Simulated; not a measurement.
# Ga2O3: computed property card

Ga₂O₃:
```
CELL_PARAMETERS angstrom
      6.13940     1.52370     0.00000
     -6.13940     1.52370     0.00000
     -1.37692     0.00000     5.64419
ATOMIC_POSITIONS crystal
  Ga 0.34125 0.65875 0.68554
  Ga 0.65875 0.34125 0.31446
  Ga 0.90955 0.09045 0.20471
  Ga 0.09045 0.90955 0.79529
  O  0.50375 0.49625 0.74406
  O  0.49625 0.50375 0.25594
  O  0.82678 0.17322 0.43724
  O  0.17322 0.82678 0.56276
  O  0.16525 0.83475 0.10946
  O  0.83475 0.16525 0.89054
```

Space group C2/m (No. 12); conventional cell a = 12.279 Å, b = 3.047 Å, c = 5.810 Å, α = γ = 90.00°, β = 103.71°.

Method: DFT-PBEsol with PAW potentials. The cell and atoms are relaxed at this level. Other levels are named where they apply.

### Cell and energy

- Volume per atom = 10.56 Å³
- Density = 5.90 g/cm³
- Formation energy from the elements (no fitted shifts) = -1.89 eV/atom

### Electronic structure

- Band gap: 2.22 eV (smallest direct gap 2.25 eV)
- Valence-band maximum: on the M2–D line, 20 % of the way from M2 (k = 0.448, 0.453, -0.500 in fractions of the reciprocal vectors)
- Conduction-band minimum: at Γ
- Electron effective mass: 0.22, 0.23, 0.24 mₑ (principal values)
- Electron effective mass with spin–orbit coupling: 0.22, 0.23, 0.24 mₑ (principal values)
- Hole effective mass: 3.1, 3.4, 4.4 mₑ (principal values)
- Hole effective mass with spin–orbit coupling: 3.1, 3.4, 4.4 mₑ (principal values)
- HSE06 gap on the PBEsol cell: 4.13 eV
- Gap with spin–orbit coupling: 2.22 eV

### Mechanics

Bulk modulus (Birch–Murnaghan fit): 162 GPa
Pressure derivative B′: 2.2
Elastic constants (relaxed ions, GPa): C11 = 223, C22 = 332, C33 = 327, C12 = 117, C13 = 130, C23 = 79.9, C44 = 51.8, C55 = 65.9, C66 = 91.7, C15 = -17.4, C25 = 11.6, C35 = 7.6, C46 = 18.4
Mechanical stability: stable (all eigenvalues of C positive)
Hill bulk and shear moduli: 169 and 72.9 GPa
Young's modulus: 191 GPa
Poisson's ratio: 0.31
Debye temperature from the elastic constants: 534 K

### Dielectric response

- Electronic dielectric constant ε∞ (DFPT): 4.10 (xx), 4.20 (yy), 4.21 (zz)
- Static dielectric constant ε0 (ions relaxed, cell fixed): 11.1 (xx), 10.9 (yy), 13.6 (zz)
- Born charges (a third of the trace): Ga +2.90 to +3.27, O -2.17 to -1.98 e

### Phonons

- Highest zone-centre frequency (without LO–TO term) = 733 cm⁻¹
- Zone-centre stability = no imaginary mode at Γ

Measured values beside these (the calculation is for a static lattice, so differences also hold thermal and zero-point effects unless the basis says static lattice):

| quantity | measured | PBEsol | basis and source |
|---|---|---|---|
| gap (eV) | 4.85 | 2.22 (2.22 with spin–orbit coupling); HSE06 4.13 | ARPES, indirect, as cited; room temperature; as given in Kelsey A. Mengle, Guangsha Shi, Dylan Bayerl et al., Applied Physics Letters (2016), arXiv:1902.02681 |

The cell was relaxed with PBEsol under the symmetry of its start. The references are the lowest solids computed at this level, not always the standard phases (solids in place of the gases). Spin–orbit coupling is left out wherever it is not named.

Potentials: the earlier of the program's two PAW sets. The files were generated under PBE; for other functionals the program regenerates the frozen cores, and for LDA and PBEsol the local potential too.
